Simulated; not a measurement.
# LiNa− (doublet): trial inputs and their diagnosis at distance Li1–Na2 = 9.001 Å

4 inputs are run for LiNa− (doublet) as typed; the log has to tell whether the result can be used and what must change.

The runs use an electronic-structure code, Gaussian basis; the settings change from run to run.

38 further runs of the same task are left out: 20 for a known fault of the program, 11 that didn't finish, 7 set aside as unsound or not needed.

## Step 1: The system

The geometry derives from a PBE0/def2-TZVPD stationary point (not a proven minimum). One bond is set to the value named and the two fragments are kept rigid.

2 atoms, charge -1, spin multiplicity 2.

Atoms are counted from 1 here; the program's logs count them from 0.

No contacts short enough for the rule that draws bonds.

Coordinates:

```xyz
2
charge -1, multiplicity 2
Li    0.0000    0.0000    0.0000
Na    0.0000    0.0000    9.0010
```

## Step 2: Attempt 1

The input, in.yaml:

```yaml
crystal:
  periodic: [false, false, false]
  atoms:
    - {symbol: Li, position_ang: [0.000000, 0.000000, 0.000000]}
    - {symbol: Na, position_ang: [0.000000, 0.000000, 9.001000]}
basis:
  gaussian: {orbitals: STO-3G, fitting: {mean_field: def2-universal-jkfit}}
total_charge: -1
magnetization: {spin_polarized: false, initial_magnetization: 1}
correlation: {method: sc_nevpt2, electrons: all, active_space: {window: {electrons: 11, orbitals: 6}}}
output: {forces: true}
```

Launch:

```console
> dft run in.yaml --threads 1 --pin off --events-out ev --progress --plain --max-ram 2393MiB
```

What it wrote:

```text
Functional definition: HF
  name "HF"
  cite "Fock, Z. Phys. 61, 126 (1930) doi:10.1007/BF01340294"
  parent pbe
  exchange = exact_x
  correlation = 0
163 factors; integrals over basis functions are off by at most 5.9e-3 eV
mean field evaluation 1: about -4535.5230 eV, gradient 1.9e1 eV
mean field evaluation 2: about -4528.3776 eV, gradient 2.3e1 eV
mean field evaluation 4: about -4541.0787 eV, gradient 7.8e-1 eV
mean field evaluation 8: about -4535.5230 eV, gradient 1.9e1 eV
mean field evaluation 16: about -4537.9294 eV, gradient 3.8e0 eV
mean field evaluation 32: about -4528.4540 eV, gradient 2.2e1 eV
mean field -4541.07994049 eV, -166.8816097585 hartree, gradient 5.6e-7 eV, S^2 0.750000; 3 other end points of the search recorded, 0 dependent functions left out
reference -4541.07994049 eV, -166.8816097585 hartree; 8, 7 occupied and 6, 7 virtual orbitals, 163 factors
state -4541.07994049 eV, -166.8816097585 hartree
state -4541.07994049 eV, -166.8816097585 hartree; corrected -4542.27511959 eV, -166.9255317803 hartree
WARN: 5 active orbitals are nearly empty or full. The corrections depend on them more than the energy does, and are more stable in an active space without them
the calculation of the forces begins
Error: an active orbital is full or empty, and SC-NEVPT2 has no forces then: leave it out of the active space
```

Wall time 0.15 s (1 thread of Arm Neoverse V1, shared host).

What is wrong: The run stopped with an error. It says: «an active orbital is full or empty, and SC-NEVPT2 has no forces then: leave it out of the active space». Cure: drop the forces, or choose an active space whose orbitals are all partly filled.

## Step 3: Attempt 2

The input, in.yaml:

```yaml
crystal:
  periodic: [false, false, false]
  atoms:
    - {symbol: Li, position_ang: [0.000000, 0.000000, 0.000000]}
    - {symbol: Na, position_ang: [0.000000, 0.000000, 9.001000]}
basis:
  gaussian: {orbitals: def2-SVP}
total_charge: -1
magnetization: {spin_polarized: false, initial_magnetization: 1}
correlation: {method: caspt2, electrons: valence}
output: {forces: true}
```

The command is unchanged.

What it wrote:

```text
Error: YAML parse error: error: line 10 column 23: unknown variant `caspt2`, expected one of mp2, rpa, ccsd, ccsd_t, bccd, bccd_t, ccsdt, ccsdt_q, ccsdt_q_b, ccsdtq, fci, sc_nevpt2, fic_nevpt4_sd, fic_mrcisd_q, fic_mrcisd_q_relaxed
  --> <input>:10:23
   |
 8 | total_charge: -1
 9 | magnetization: {spin_polarized: false, initial_magnetization: 1}
10 | correlation: {method: caspt2, electrons: valence}
   |                       ^ unknown variant `caspt2`, expected one of mp2, rpa, ccsd, ccsd_t, bccd, bccd_t, ccsdt, ccsdt_q, ccsdt_q_b, ccsdtq, fci, sc_nevpt2, fic_nevpt4_sd, fic_mrcisd_q, fic_mrcisd_q_relaxed
11 | output: {forces: true}
   |
```

It took 0.03 s on 1 thread of Arm Neoverse V1, shared host.

What is wrong: The run was refused. The method's name isn't one that the program knows. Cure: name one from the list in the message.

## Step 4: Attempt 3

The input, in.yaml:

```yaml
crystal:
  periodic: [false, false, false]
  atoms:
    - {symbol: Li, position_ang: [0.000000, 0.000000, 0.000000]}
    - {symbol: Na, position_ang: [0.000000, 0.000000, 9.001000]}
basis:
  gaussian: {orbitals: "6-31G*"}
total_charge: -1
magnetization: {spin_polarized: false, initial_magnetization: 1}
correlation: {method: fic_mrcisd_q, electrons: outside_noble_gas, active_space: {window: {electrons: 4, orbitals: 3}}}
```

Same command.

What it wrote:

```text
Functional definition: HF
  name "HF"
  cite "Fock, Z. Phys. 61, 126 (1930) doi:10.1007/BF01340294"
  parent pbe
  exchange = exact_x
  correlation = 0
300 factors; integrals over basis functions are off by at most 3.5e-4 eV
mean field evaluation 1: about -4605.6396 eV, gradient 2.0e0 eV
mean field evaluation 2: about -4605.6386 eV, gradient 2.0e0 eV
mean field evaluation 4: about -4605.3975 eV, gradient 1.7e0 eV
mean field evaluation 8: about -4605.8346 eV, gradient 2.8e-1 eV
mean field evaluation 16: about -4605.8405 eV, gradient 1.1e-6 eV
mean field evaluation 32: about -4605.8155 eV, gradient 4.8e-1 eV
mean field -4605.84051003 eV, -169.2615167928 hartree, gradient 1.1e-6 eV, S^2 0.750000; 5 other end points of the search recorded, 0 dependent functions left out
reference -4605.84051003 eV, -169.2615167928 hartree; 8, 7 occupied and 26, 27 virtual orbitals, 300 factors
Error: 4 electrons in 3 orbitals form no window around the highest filled level of the reference
```

Run time: 0.21 s. Hardware: 1 thread of Arm Neoverse V1, shared host.

What is wrong: The run stopped with an error. The active window can't be built from these electrons and orbitals. Fix: choose counts that fit the spin, the electrons and the basis.

## Step 5: Attempt 4

The input, in.yaml:

```yaml
crystal:
  periodic: [false, false, false]
  atoms:
    - {symbol: Li, position_ang: [0.000000, 0.000000, 0.000000]}
    - {symbol: Na, position_ang: [0.000000, 0.000000, 9.001000]}
basis:
  gaussian: {orbitals: aug-cc-pVTZ}
total_charge: -1
magnetization: {spin_polarized: false, initial_magnetization: 1}
correlation: {method: fci, electrons: all}
```

The command is unchanged.

What it wrote:

```text
Functional definition: HF
  name "HF"
  cite "Fock, Z. Phys. 61, 126 (1930) doi:10.1007/BF01340294"
  parent pbe
  exchange = exact_x
  correlation = 0
915 factors; integrals over basis functions are off by at most 2.5e-7 eV
mean field evaluation 1: about -4606.2678 eV, gradient 9.8e-1 eV
mean field evaluation 2: about -4606.2678 eV, gradient 9.8e-1 eV
mean field evaluation 4: about -4606.3700 eV, gradient 8.1e-1 eV
mean field evaluation 8: about -4606.5062 eV, gradient 8.7e-1 eV
mean field evaluation 16: about -4606.5401 eV, gradient 4.0e-6 eV
mean field evaluation 32: about -4606.5357 eV, gradient 5.0e-1 eV
mean field evaluation 64: about -4606.2812 eV, gradient 7.5e-1 eV
mean field evaluation 96: about -4606.2892 eV, gradient 5.9e-6 eV
mean field -4606.55651115 eV, -169.2878293484 hartree, gradient 1.4e-6 eV, S^2 0.750000; 8 other end points of the search recorded, 0 dependent functions left out
mean field evaluation 128: about -4606.6519 eV, gradient 6.5e-3 eV
unrestricted determinant -4606.65185627 eV, -169.2913332172 hartree, S^2 1.3301
reference -4606.55651115 eV, -169.2878293484 hartree; 8, 7 occupied and 88, 89 virtual orbitals, 915 factors
Error: with its determinants' occupation strings, the run needs 9475.73 GiB of memory, and 2.33 GiB are given
refused for memory
```

Wall time 4.9 s (1 thread of Arm Neoverse V1, shared host); peak memory 0.36 GiB.

**Diagnosis.** The run was refused for memory. The method is too large for the memory allowed. To mend it, freeze cores, shrink the basis or take a lower level.

## Step 6: How the runs ended

```tsv
attempt	level	ended	cause	time
1	NEVPT2(11,6)/STO-3G	stopped by an error	an active orbital is full or empty, and SC-NEVPT2 has no forces then: leave it out of the active space	0.15 s
2	'caspt2'/def2-SVP	refused	the method's name isn't one that the program knows	0.03 s
3	MRCISD+Q(4,3)/6-31G*	stopped by an error	the active window can't be built from these electrons and orbitals	0.21 s
4	FCI/aug-cc-pVTZ	out of memory	the method is too large for the memory allowed	4.9 s
```

2 stopped by an error, 1 refused, 1 out of memory.
